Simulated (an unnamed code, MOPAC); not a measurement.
# Zinc-blende CuCl, band gap

Reference value: 3.39 eV (measured, 2 K, zero-point motion not removed; as tabulated in arXiv:1206.3780).

Question: What do PM7 semi-empirical Hartree-Fock (MOPAC), LDA, BLYP, PBE, PBEsol, PBE-D3(BJ), HSE06-D3(BJ), LC-ωPBE, Hartree–Fock give, and how far is each from the reference?

Answer: 
```csv
level (code),value (eV),cell (Å³/atom),difference (eV)
PM7 semi-empirical Hartree-Fock (MOPAC),5.23,23.25,+1.84
LDA (unnamed code),0.39 (direct),19.84,-3.00
BLYP (unnamed code),0.63 (direct),19.84,-2.76
PBE (unnamed code),0.54 (direct),19.84,-2.85
PBEsol (unnamed code),0.42 (direct),19.84,-2.97
PBE-D3(BJ) (unnamed code),0.62 (direct),18.99,-2.77
HSE06-D3(BJ) (unnamed code),2.41 (direct),19.16,-0.98
LC-ωPBE (unnamed code),7.55 (direct),19.43,+4.16
Hartree–Fock (unnamed code),11.06 (direct),19.84,+7.67
```

Leaving aside PM7 semi-empirical Hartree-Fock (MOPAC) (doubt noted below): Of the ranked levels HSE06-D3(BJ) (-0.98 eV) comes nearest. Farthest off among them: Hartree–Fock (+7.67 eV). Every ranked level misses the reference by more than 0.5 eV.

Semilocal Kohn–Sham gaps run low as a rule, and all computed gaps are for a static lattice, while measured ones hold electron–phonon shifts unless said otherwise.  PM7 semi-empirical Hartree-Fock (MOPAC): the gap is read on the k mesh or supercell of the run alone and can be too large. PM7 semi-empirical Hartree-Fock (MOPAC): the method was fitted mainly to molecules. PM7 semi-empirical Hartree-Fock (MOPAC): gaps of these semi-empirical methods are Hartree–Fock-like level differences, and their formation enthalpies are fitted 298 K values. Values are at the measured cell; PM7 semi-empirical Hartree-Fock (MOPAC) at the level's own equilibrium cell; PBE-D3(BJ) at the level's own relaxed cell; HSE06-D3(BJ) at the level's own equilibrium cell; LC-ωPBE at the level's own relaxed cell. Cutoffs and k meshes differ between the levels. The unnamed code's density-functional and Hartree–Fock values are scalar-relativistic unless marked +SOC, with PAW data made under PBE.

Differences are worked out from the printed values.

The unnamed code is a first-principles code.
